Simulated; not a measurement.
# Ladder of methods for the band gap of chalcopyrite CuGaS2

Reference value: 2.5 eV (measured, temperature not stated, not corrected to a static lattice, direct or pseudo-direct at Γ; as tabulated in Ghosh et al. (2024), arXiv:2401.16805).

```
level (code)               value (eV)  cell (Å³/atom)
----------------------  -------------  --------------
LDA            0.62 (direct)           18.75
LDA+SOC        0.61 (direct)           18.75
BLYP              (withheld)           18.75
PBE            0.74 (direct)           18.75
PBEsol         0.67 (direct)           18.75
revPBE         0.60 (direct)           19.67
PBE-D4         0.86 (direct)           18.39
PBEsol-D3(BJ)  0.95 (direct)           17.76
rVV10             (withheld)           19.41
r²SCAN-D4         (withheld)           18.35
r²SCAN+rVV10   1.28 (direct)           18.38
HSE06             (withheld)           18.95
```

Problem. Complete the blanks.

Solution. 
- BLYP, value (eV): 0.72 (direct)
- rVV10, value (eV): 0.46 (direct)
- r²SCAN-D4, value (eV): 1.32 (direct)
- HSE06, value (eV): 2.15 (direct)

Differences against the reference: LDA -1.88 eV, LDA+SOC -1.89 eV, BLYP -1.78 eV, PBE -1.76 eV, PBEsol -1.83 eV, revPBE -1.90 eV, PBE-D4 -1.64 eV, PBEsol-D3(BJ) -1.55 eV, rVV10 -2.04 eV, r²SCAN-D4 -1.18 eV, r²SCAN+rVV10 -1.22 eV, HSE06 -0.35 eV.

Closest of the ranked levels: HSE06 (-0.35 eV). Among them rVV10 (-2.04 eV) misses by most. All 12 levels lie below the reference.

Semilocal Kohn–Sham gaps run low as a rule, and all computed gaps are for a static lattice, while measured ones hold electron–phonon shifts unless said otherwise. Levels without +SOC have no spin–orbit coupling; where heavier elements are present it shifts gaps, mostly down, and can invert bands.  Values are at the level's own relaxed cell; LDA at the measured cell (atoms relaxed with PBEsol); LDA+SOC at the measured cell (atoms relaxed with PBEsol); BLYP at the measured cell (atoms relaxed with PBEsol); PBE at the measured cell (atoms relaxed with PBEsol); PBEsol at the measured cell (atoms relaxed with PBEsol). Cutoffs and k meshes differ between the levels. The program's density-functional and Hartree–Fock values are scalar-relativistic unless marked +SOC, with PAW data made under PBE.

Differences are worked out from the printed values.
